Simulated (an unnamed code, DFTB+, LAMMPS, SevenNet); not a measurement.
Cohesive energy of bcc Nb: levels of theory against measurement

Reference value: 7.6 eV/atom (measured, static lattice: zero-point vibration energy added, our sources range from 7.47 to 7.60; as tabulated in Mejia-Rodriguez and Trickey (2018), arXiv:1807.09216).

Problem. What do Lennard-Jones uff-vdw, GFN1-xTB as cut by DFTB+, SevenNet-0, LDA, PBE, PBEsol, r²SCAN, B3LYP (VWN-RPA form), HSE06, PBE0, r²SCAN0, r²SCANh give, and how far is each from the reference?

Solution. 
```tsv
level (code)	value (eV/atom)	cell (Å³/atom)	error (eV/atom)
Lennard-Jones uff-vdw (LAMMPS)	0.02	21.09	-7.58
GFN1-xTB as cut by DFTB+	9.64	19.11	+2.04
SevenNet-0	6.79	18.29	-0.81
LDA (unnamed code)	8.51	17.12	+0.91
PBE (unnamed code)	7.00	18.13	-0.60
PBEsol (unnamed code)	7.70	17.51	+0.10
r²SCAN (unnamed code)	6.43	18.02	-1.17
B3LYP (VWN-RPA form) (unnamed code)	5.70	18.51	-1.90
HSE06 (unnamed code)	6.16	17.90	-1.44
PBE0 (unnamed code)	6.10	17.98	-1.50
r²SCAN0 (unnamed code)	5.69	17.94	-1.91
r²SCANh (unnamed code)	6.13	18.03	-1.47
```

Leaving aside Lennard-Jones uff-vdw (doubt noted below), GFN1-xTB as cut by DFTB+ (doubt noted below), SevenNet-0 (doubt noted below), PBE (doubt noted below), PBEsol (doubt noted below), B3LYP (VWN-RPA form) (doubt noted below), HSE06 (doubt noted below), PBE0 (doubt noted below), r²SCAN0 (doubt noted below), r²SCANh (doubt noted below): Any of these levels can be the nearest once the reference is moved by up to 0.13 eV/atom (a margin picked here for doubts on the reference and the settings) and values within 0.03 eV/atom count as equal. No ranked level lands within 0.3 eV/atom. Even the nearest is off by 0.91 eV/atom.

Free atoms are spin-polarised, in the lowest state found; at levels without +SOC their spin–orbit coupling is left out.  Lennard-Jones uff-vdw: this is a force field's van der Waals term alone, without bonds or charges. Lennard-Jones uff-vdw: pair potentials favour close packing, so symmetry can be all that holds this lattice. GFN1-xTB as cut by DFTB+: the free atoms are run in the same model without spin. GFN1-xTB as cut by DFTB+: the method was fitted mainly to molecules. GFN1-xTB as cut by DFTB+: codes differ in how they cut the long-range tail of xTB's charge interaction in a crystal, so the value belongs to this code. SevenNet-0: free atoms can lie outside what these potentials were trained on. PBE, PBEsol, B3LYP (VWN-RPA form), HSE06, PBE0, r²SCAN0, r²SCANh: the free atom's electronic state is in doubt. Each level is taken at its own relaxed cell. Cutoffs and k meshes differ between the levels. The unnamed code's density-functional and Hartree–Fock values are scalar-relativistic unless marked +SOC, with PAW data made under PBE.

Machine-learned potentials (SevenNet-0) are trained on DFT data: a solid inside that data is no test of them.

Differences are worked out from the printed values.

The unnamed code is a quantum-chemistry and plane-wave program.
